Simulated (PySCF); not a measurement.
**C2H3N (acetonitrile) at M06-2X/6-31+G(d) (spherical functions)**

Aim: the vertical singlet–triplet gap of C2H3N (acetonitrile) at M06-2X/6-31+G* (spherical functions), from 2 runs. 

The results are computed with PySCF 2.14.0.

3 further runs of the same task are left out: 2 that didn't finish, 1 set aside as unsound or not needed.

**What was measured.**

From NIST CCCBDB, for the gas: dipole moment 3.92 D.

How close the calculation comes is told below.

## (1) Starting point

C2H3N: 6 atoms, total charge 0, spin state singlet. As SMILES, `CC#N`. The shape is that of a PBE0-D4/def2-TZVP optimisation.

Bond lengths: C1–C2 1.449 Å, C2–N3 1.149 Å, C1–H4 1.091 Å, C1–H5 1.091 Å, C1–H6 1.091 Å. Angles: C1–C2–N3 180.0°, C2–C1–H4 110.1°, C2–C1–H5 110.1°, C2–C1–H6 110.1°, H4–C1–H5 108.8°, H4–C1–H6 108.8°, H5–C1–H6 108.8°.

## (2) A single-point energy at M06-2X/6-31+G(d) (spherical functions)

File input.py:

```python
from pyscf import gto, dft

mol = gto.M(
    atom='''
C     -0.280940     0.335300    -0.214270
C      0.554920    -0.662210     0.423280
N      1.217610    -1.453160     0.928690
H      0.116120     0.582760    -1.199830
H     -1.297020    -0.044950    -0.329220
H     -0.310690     1.242250     0.391350
''',
    verbose=4,
    max_memory=1860,
    basis='6-31+g*',
)

ks = dft.RKS(mol)
ks.xc = 'm06-2x'
ks.grids.level = 4
ks.conv_tol = 1e-10
ks.kernel()
if not ks.converged:
    ks = ks.newton().run(ks.mo_coeff, ks.mo_occ)

etot = ks.e_tot
print('E(%s) = %.9f' % ('M06-2X', etot))
```

The run is started by

```bash
OMP_NUM_THREADS=1 python input.py
```

The program printed:

```text
PySCF version 2.14.0

[... 75 lines left out ...]
converged SCF energy = -132.695239310254
E(M06-2X) = -132.695239310
```

Run time: 14 s. Hardware: 1 thread of Intel Xeon Platinum 8488C (Sapphire Rapids), shared host; peak memory 0.32 GiB.

## (3) The triplet at the same level

File calc.py:

```python
from pyscf import gto, dft

molecule = gto.M(
    atom='''
C     -0.530900     0.633625    -0.404912
C      1.048647    -1.251396     0.799883
N      2.300949    -2.746074     1.754970
H      0.219435     1.101257    -2.267350
H     -2.451013    -0.084943    -0.622136
H     -0.587119     2.347512     0.739544
''',
    verbose=3,
    basis='6-31+g*',
    charge=0,
    unit='bohr',
    max_memory=1860,
    spin=2,
)

ks = dft.UKS(molecule)
ks.xc = 'm06-2x'
ks.conv_tol = 1e-10
ks.grids.level = 4
ks.kernel()
if not ks.converged:
    ks = ks.newton().run(ks.mo_coeff, ks.mo_occ)

etot = ks.e_tot
print('Final energy', etot)
```

The run is started by

```bash
OMP_NUM_THREADS=1 python calc.py
```

The program printed:

```text
WARN: HOMO 0.00135797989638942 >= LUMO -0.376017919316569

WARN: HOMO -0.128624403236579 >= LUMO -0.3938448471241

WARN: HOMO -0.086373473245636 >= LUMO -0.277224142792872

WARN: HOMO -0.116893859799898 >= LUMO -0.212846559073356

WARN: HOMO -0.133693519528027 >= LUMO -0.183094588465156

WARN: HOMO -0.1424023825103 >= LUMO -0.169198913437362

WARN: HOMO -0.143739257940127 >= LUMO -0.163293620449207

WARN: HOMO -0.143910604954335 >= LUMO -0.164403399223816

WARN: HOMO -0.144126169181316 >= LUMO -0.163286631635738

WARN: HOMO -0.144211157870094 >= LUMO -0.163261459109592

WARN: HOMO -0.144192248952728 >= LUMO -0.163349699302544

WARN: HOMO -0.14419619197114 >= LUMO -0.163324191830045

WARN: HOMO -0.144193553278899 >= LUMO -0.163329097488149

WARN: HOMO -0.144194044898416 >= LUMO -0.16332763023685

WARN: HOMO -0.144194225088272 >= LUMO -0.163327672553156

WARN: HOMO -0.144193470777714 >= LUMO -0.163326991681242

WARN: HOMO -0.144193807182094 >= LUMO -0.163328304898995

WARN: HOMO -0.144193485169999 >= LUMO -0.163328086078621

WARN: HOMO -0.144193325016913 >= LUMO -0.163328037438809

WARN: HOMO -0.144193456082895 >= LUMO -0.163328186551261

WARN: HOMO -0.144193372872997 >= LUMO -0.163328085738225

WARN: HOMO -0.144193424893239 >= LUMO -0.163328126128072

WARN: HOMO -0.144193414205907 >= LUMO -0.163328104052972

WARN: HOMO -0.144193414652183 >= LUMO -0.163328107247216

WARN: HOMO -0.144193413702104 >= LUMO -0.163328104806235

WARN: HOMO -0.144193410961287 >= LUMO -0.163328099348274

WARN: HOMO -0.144193422303163 >= LUMO -0.163328102138491

WARN: HOMO -0.144193462285475 >= LUMO -0.163328114016936

WARN: HOMO -0.144193508179119 >= LUMO -0.163328042756622

WARN: HOMO -0.144193505308827 >= LUMO -0.163328059837273

WARN: HOMO -0.144193498842534 >= LUMO -0.163328068326287

WARN: HOMO -0.144193496111548 >= LUMO -0.163328082118728

WARN: HOMO -0.14419347205522 >= LUMO -0.163328099177715

WARN: HOMO -0.14419344378779 >= LUMO -0.163328127861847

WARN: HOMO -0.144193404468008 >= LUMO -0.163328164528282

WARN: HOMO -0.144193398406196 >= LUMO -0.163328169693207

WARN: HOMO -0.144193413664303 >= LUMO -0.163328159893792

WARN: HOMO -0.144193420986896 >= LUMO -0.163328160224403

WARN: HOMO -0.144193422979092 >= LUMO -0.163328152608639

WARN: HOMO -0.144193423466366 >= LUMO -0.163328169013123

WARN: HOMO -0.144193425261556 >= LUMO -0.163328169555418

WARN: HOMO -0.144193426120448 >= LUMO -0.163328172737491

WARN: HOMO -0.144193417778952 >= LUMO -0.163328174104673

converged SCF energy = -132.434353948832  <S^2> = 2.0064481  2S+1 = 3.0042957
Final energy -132.4343539488319
```

Run time: 62 s. Hardware: 1 thread of Intel Xeon Platinum 8488C (Sapphire Rapids), shared host; peak memory 0.37 GiB.

## (4) Summary of results

At M06-2X/6-31+G* (spherical functions):

| quantity | value |
| --- | --- |
| singlet: total energy | -132.69524 Eh |
| singlet: dipole moment | 3.98 D |
| singlet: HOMO energy | -10.86 eV |
| singlet: LUMO energy | 0.22 eV |
| singlet: HOMO–LUMO gap | 11.08 eV |
| triplet: total energy | -132.43435 Eh |
| triplet: dipole moment | 3.20 D |
| triplet: HOMO energy (highest over α and β) | -3.92 eV |
| triplet: ⟨S²⟩ | 2.006 |
| vertical energy of the triplet above the singlet | 7.099 eV |

**Reading.** At this shape the triplet lies 7.10 eV (685 kJ/mol) above the singlet. Mulliken charges (singlet) run from -0.84 on C1 to +0.44 on C2; in a basis this large or diffuse they mean little. At M06-2X/6-31+G*: Experiment gives 3.92 D for the dipole moment (NIST CCCBDB), so the computed value is 0.06 D (1.6 %) too high. Mulliken charges (triplet) run from -0.81 on C1 to +0.43 on C2; in a basis this large or diffuse they mean little.
